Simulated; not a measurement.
With plane-wave PAW r²SCAN, WS2 in the hexagonal phase (P6_3/mmc; W on 2c, S on 4f) relaxes to a = 3.182 Å, c = 13.066 Å. W has 6 nearest neighbours from 2.41 Å (trigonal prismatic); S has 3 nearest neighbours from 2.41 Å (trigonal pyramidal). Its formation energy from the elements is -0.91 eV/atom, with no fitted shifts.

It is gapped at this level: 1.37 eV (indirect). The valence maximum lies at Γ and the conduction minimum on the K–Γ line, 48 % of the way from K (6 equivalent valleys).

Measured, for comparison: gap (eV) 1.35 [bulk 2H; room temperature; as given in Carlos M. O. Bastos, Rafael Besse, Juarez L. F. Da Silva et al., Physical Review Materials (2019), arXiv:1903.08112] against 1.37 (no spin–orbit coupling); a (Å) 3.153 [room temperature; 300 K; as given in arXiv:1605.07067] against 3.182; c (Å) 12.323 [room temperature; 300 K; as given in arXiv:1605.07067] against 13.066. The calculation is for a static lattice.

Symmetry was held in the r²SCAN relaxation. The run is not spin-polarised. A crystal of weakly bound layers computed without a dispersion correction: the cell and the soft elastic constants depend strongly on that. The references are the lowest solids computed at this level, not always the standard phases. Scalar-relativistic: spin–orbit coupling is off unless named, which matters more the heavier the elements.

Potentials: the later of the program's two PAW sets.
